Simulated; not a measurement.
# PH₂O (doublet): wave-function methods side by side, cc-pVDZ, part 2 of 2

Gaussian basis; cc-pVDZ, core rule «outside noble gas», up to 6 orbitals frozen. Earlier steps stand in the parts before.

### 8 CCSDT(Q) on UHF

File in.yaml:

```yaml
crystal:
  periodic: [false, false, false]
  atoms:
    - {symbol: O, position_ang: [0.000000, 0.000000, 1.033778]}
    - {symbol: P, position_ang: [0.000000, 0.000000, -0.454425]}
    - {symbol: H, position_ang: [0.000000, -1.166853, -1.222577]}
    - {symbol: H, position_ang: [0.000000, 1.166853, -1.222577]}
basis:
  gaussian: {orbitals: cc-pVDZ}
magnetization: {spin_polarized: true, initial_magnetization: 1}
correlation: {method: ccsdt_q, electrons: outside_noble_gas}
```

On the command line:

```
$ dft run in.yaml --threads 1 --pin off --events-out ev --progress --plain --max-ram 2393MiB
```

The program printed (excerpt; [...] marks lines left out):

```text
Functional definition: HF
  name "HF"
  cite "Fock, Z. Phys. 61, 126 (1930) doi:10.1007/BF01340294"
  parent pbe
[...]
749 factors; integrals over basis functions are off by at most 1.7e-7 eV
[...]
mean field -11338.73110677 eV, -416.6906825058 hartree, gradient 4.6e-6 eV, S^2 0.773676; 1 other end points of the search recorded, 0 dependent functions left out
determinant -11338.73110677 eV, -416.6906825058 hartree, with singles and doubles -11347.51290491 eV, -417.0134076348 hartree
determinant -11335.37254365 eV, -416.5672575878 hartree, with singles and doubles -11343.48431468 eV, -416.8653596748 hartree
6 core orbitals not correlated: weight in the atoms' cores, before any rotation towards them, 1.000 or more for the frozen orbitals, at most 0.000 for the correlated occupied ones
reference -11338.73110677 eV, -416.6906825058 hartree; 7, 6 occupied and 29, 30 virtual orbitals, 749 factors
second order -8.24350456 eV of doubles, -0.00000000 eV of singles
cycle   1  -8.40179801 eV  change   -1.6e-1 eV  update   1.0e-1
[...]
cycle  16  -9.06223224 eV  change    1.3e-7 eV  update   8.5e-7
perturbative correction -0.03102772 eV, -0.0011402475 hartree
Total energy: -11347.82436673 eV, -417.0248536457 hartree
```

Run time: 45 s. Hardware: 1 thread of Intel Xeon at 2.50GHz, shared host; peak memory 0.33 GiB.

From the report: ⟨S²⟩ of the determinant 0.774 (pure doublet: 0.75); correlation -9.0933 eV; T1 0.018; largest double amplitude 0.04.

### 9 CASSCF and MRCISD+Q, 13 electrons in 10 orbitals

in.yaml, as its differences from that of step 8:

```diff
@@ -9,3 +9,3 @@
   gaussian: {orbitals: cc-pVDZ}
-magnetization: {spin_polarized: true, initial_magnetization: 1}
-correlation: {method: ccsdt_q, electrons: outside_noble_gas}
+magnetization: {spin_polarized: false, initial_magnetization: 1}
+correlation: {method: fic_mrcisd_q, electrons: outside_noble_gas, active_space: {window: {electrons: 13, orbitals: 10}, shells: [{species: H, l: s, shell: 1}, {species: O, l: s, shell: 2}, {species: O, l: p, shell: 2}, {species: P, l: s, shell: 3}, {species: P, l: p, shell: 3}]}}
```

Launched as before.

The program printed (excerpt; [...] marks lines left out):

```text
Functional definition: HF
  name "HF"
  cite "Fock, Z. Phys. 61, 126 (1930) doi:10.1007/BF01340294"
  parent pbe
[...]
749 factors; integrals over basis functions are off by at most 1.7e-7 eV
[...]
mean field -11338.53608440 eV, -416.6835155660 hartree, gradient 2.2e-6 eV, S^2 0.750000; 0 other end points of the search recorded, 0 dependent functions left out
reference -11338.53608440 eV, -416.6835155660 hartree; 13, 12 occupied and 29, 30 virtual orbitals, 749 factors
state -11341.11363665 eV, -416.7782388638 hartree
contracted CI cycle   1: correlation 0.00000000 eV, 0.0000000000 hartree, residual 2.54e1 eV
contracted CI cycle   2: correlation -5.92942544 eV, -0.2179023657 hartree, residual 4.90e0 eV
contracted CI cycle   3: correlation -6.17930321 eV, -0.2270852046 hartree, residual 1.16e0 eV
contracted CI cycle   4: correlation -6.19411594 eV, -0.2276295623 hartree, residual 3.14e-1 eV
contracted CI cycle   5: correlation -6.19518508 eV, -0.2276688525 hartree, residual 7.42e-2 eV
contracted CI cycle   6: correlation -6.19524453 eV, -0.2276710372 hartree, residual 1.82e-2 eV
contracted CI cycle   7: correlation -6.19524814 eV, -0.2276711699 hartree, residual 4.46e-3 eV
contracted CI cycle   8: correlation -6.19524837 eV, -0.2276711782 hartree, residual 1.15e-3 eV
state -11341.11363665 eV, -416.7782388638 hartree; corrected -11347.77476685 eV, -417.0230308839 hartree
Total energy: -11347.77476685 eV, -417.0230308839 hartree
Checks for a lower state left out: starts, orbital_swaps
```

It took 22 s on 1 thread of Intel Xeon at 2.50GHz, shared host; peak memory 0.55 GiB.

From the report: 6,356 determinants; active occupations 2.00, 1.99, 1.99, 1.98, 1.97, 1.97, 1.02, 0.04, 0.03, 0.02.

### 10 CASSCF and NEVPT4(SD), 13 electrons in 10 orbitals

File in.yaml:

```yaml
crystal:
  periodic: [false, false, false]
  atoms:
    - {symbol: O, position_ang: [0.000000, 0.000000, 1.033778]}
    - {symbol: P, position_ang: [0.000000, 0.000000, -0.454425]}
    - {symbol: H, position_ang: [0.000000, -1.166853, -1.222577]}
    - {symbol: H, position_ang: [0.000000, 1.166853, -1.222577]}
basis:
  gaussian: {orbitals: cc-pVDZ}
magnetization: {spin_polarized: false, initial_magnetization: 1}
correlation: {method: fic_nevpt4_sd, electrons: outside_noble_gas, active_space: {window: {electrons: 13, orbitals: 10}, shells: [{species: H, l: s, shell: 1}, {species: O, l: s, shell: 2}, {species: O, l: p, shell: 2}, {species: P, l: s, shell: 3}, {species: P, l: p, shell: 3}]}}
```

The command is unchanged.

The program printed:

```text
Functional definition: HF
  name "HF"
  cite "Fock, Z. Phys. 61, 126 (1930) doi:10.1007/BF01340294"
  parent pbe
  exchange = exact_x
  correlation = 0
749 factors; integrals over basis functions are off by at most 1.7e-7 eV
mean field evaluation 1: about -11335.4551 eV, gradient 3.7e1 eV
mean field evaluation 2: about -11335.4891 eV, gradient 3.7e1 eV
mean field evaluation 4: about -11338.5073 eV, gradient 2.9e0 eV
mean field evaluation 8: about -11338.5357 eV, gradient 1.8e-1 eV
mean field -11338.53608440 eV, -416.6835155660 hartree, gradient 2.2e-6 eV, S^2 0.750000; 0 other end points of the search recorded, 0 dependent functions left out
reference -11338.53608440 eV, -416.6835155660 hartree; 13, 12 occupied and 29, 30 virtual orbitals, 749 factors
state -11341.11363665 eV, -416.7782388638 hartree
state -11341.11363665 eV, -416.7782388638 hartree; corrected -11347.69818008 eV, -417.0202163720 hartree
Total energy: -11347.69818008 eV, -417.0202163720 hartree
Checks for a lower state left out: starts, orbital_swaps
```

Run time: 20 s. Hardware: 1 thread of Intel Xeon at 2.50GHz, shared host; peak memory 0.55 GiB.

From the report: 6,356 determinants; active occupations 2.00, 1.99, 1.99, 1.98, 1.97, 1.97, 1.02, 0.04, 0.03, 0.02.

### 11 CASSCF and NEVPT2, 13 electrons in 10 orbitals

File in.yaml:

```yaml
crystal:
  periodic: [false, false, false]
  atoms:
    - {symbol: O, position_ang: [0.000000, 0.000000, 1.033778]}
    - {symbol: P, position_ang: [0.000000, 0.000000, -0.454425]}
    - {symbol: H, position_ang: [0.000000, -1.166853, -1.222577]}
    - {symbol: H, position_ang: [0.000000, 1.166853, -1.222577]}
basis:
  gaussian: {orbitals: cc-pVDZ}
magnetization: {spin_polarized: false, initial_magnetization: 1}
correlation: {method: sc_nevpt2, electrons: outside_noble_gas, active_space: {window: {electrons: 13, orbitals: 10}, shells: [{species: H, l: s, shell: 1}, {species: O, l: s, shell: 2}, {species: O, l: p, shell: 2}, {species: P, l: s, shell: 3}, {species: P, l: p, shell: 3}]}}
```

Same command.

The program printed:

```text
Functional definition: HF
  name "HF"
  cite "Fock, Z. Phys. 61, 126 (1930) doi:10.1007/BF01340294"
  parent pbe
  exchange = exact_x
  correlation = 0
749 factors; integrals over basis functions are off by at most 1.7e-7 eV
mean field evaluation 1: about -11335.4551 eV, gradient 3.7e1 eV
mean field evaluation 2: about -11335.4891 eV, gradient 3.7e1 eV
mean field evaluation 4: about -11338.5073 eV, gradient 2.9e0 eV
mean field evaluation 8: about -11338.5357 eV, gradient 1.8e-1 eV
mean field -11338.53608440 eV, -416.6835155660 hartree, gradient 2.2e-6 eV, S^2 0.750000; 0 other end points of the search recorded, 0 dependent functions left out
reference -11338.53608440 eV, -416.6835155660 hartree; 13, 12 occupied and 29, 30 virtual orbitals, 749 factors
state -11341.11363665 eV, -416.7782388638 hartree
state -11341.11363665 eV, -416.7782388638 hartree; corrected -11346.58050171 eV, -416.9791424492 hartree
Total energy: -11346.58050171 eV, -416.9791424492 hartree
Checks for a lower state left out: starts, orbital_swaps
```

It took 11 s on 1 thread of Intel Xeon at 2.50GHz, shared host.

From the report: 6,356 determinants; active occupations 2.00, 1.99, 1.99, 1.98, 1.97, 1.97, 1.02, 0.04, 0.03, 0.02.

### 12 Natural occupations

Natural occupations of the CASSCF valence state about the gap (report; correlated orbitals 3 to 10): 1.987, 1.979, 1.968, 1.967, 1.017, 0.044, 0.034, 0.017. The count of effectively unpaired electrons, Σ n²(2 − n)², is 1.02; a single determinant of this spin has 1.

### 13 Misses and costs

The yardstick is UCCSDT(Q), where the cluster series has nearly closed. Rows without a time come out of other runs: HF, MP2 and CCSD of CCSD(T), CCSDT of CCSDT(Q), CASSCF and MRCISD of the multireference runs. The times of RCCSD(T), UCCSD(T) include forces.

Differences are taken before rounding.

```csv
method,energy from the lowest RHF (meV),from UCCSDT(Q) (meV),time
RHF,0.0,+9288.4,
UHF,-195.0,+9093.4,
RMP2,-8518.3,+770.0,
UMP2,-8438.5,+849.9,
CISD,-8228.7,+1059.7,9 s
RCCSD,-8967.7,+320.6,
UCCSD,-8977.1,+311.3,
RCCSD(T),-9238.6,+49.7,21 s
UCCSD(T),-9235.3,+53.1,11 s
BCCD(T),-9237.8,+50.6,6.5 s
RCCSDT,-9256.8,+31.6,
UCCSDT,-9257.4,+31.0,
RCCSDT(Q),-9284.3,+4.1,52 s
UCCSDT(Q),-9288.4,0,45 s
CASSCF valence,-2577.7,+6710.7,
NEVPT2 valence,-8044.5,+1243.9,11 s
NEVPT4(SD) valence,-9162.2,+126.2,20 s
MRCISD valence,-8772.9,+515.5,
MRCISD+Q valence,-9238.8,+49.6,22 s
```

Among the levels timed on like hardware and quicker than the yardstick, those that no quicker one beats, quickest first: BCCD(T) (6.5 s, +50.6 meV); RCCSD(T) (21 s, +49.7 meV); MRCISD+Q valence (22 s, +49.6 meV).

With the free atoms at the same levels and basis (separate runs), the atomisation energy is 8.830 eV at UCCSDT(Q), 8.796 eV at RCCSD(T), 8.791 eV at UCCSD(T), 5.127 eV at RHF.

### 14 Outcome

This closing draws on all 2 parts.

| quantity | value |
| --- | --- |
| UCCSDT(Q) below the RHF energy | -9.2884 eV |
| RMP2 from UCCSDT(Q) | +770.0 meV |
| UMP2 from UCCSDT(Q) | +849.9 meV |
| RCCSD from UCCSDT(Q) | +320.6 meV |
| RCCSD(T) from UCCSDT(Q) | +49.7 meV |
| UCCSD(T) from UCCSDT(Q) | +53.1 meV |
| RCCSDT(Q) from UCCSDT(Q) | +4.1 meV |
| NEVPT2 valence from UCCSDT(Q) | +1243.9 meV |
| NEVPT4(SD) valence from UCCSDT(Q) | +126.2 meV |
| MRCISD+Q valence from UCCSDT(Q) | +49.6 meV |
| levels within 1 kcal/mol (43 meV) | RCCSDT, UCCSDT, RCCSDT(Q) |
| T1 diagnostic | 0.025 |
| effectively unpaired electrons | 1.02 |

In words: RCCSD(T) misses by +49.7 meV, 0.5 % of the correlation energy. One determinant dominates. Of the multireference levels listed MRCISD+Q valence comes nearest in total energy (+49.6 meV), which doesn't show that its space is the better one. These misses are within one basis, not against nature; the frozen cores of restricted and unrestricted runs differ, which can shift their rows.

For cost: MRCISD+Q valence gets within 49.6 meV in 22 s, where UCCSDT(Q) took 45 s; the quickest level in the cost chart, BCCD(T), takes 6.5 s and misses by 50.6 meV.
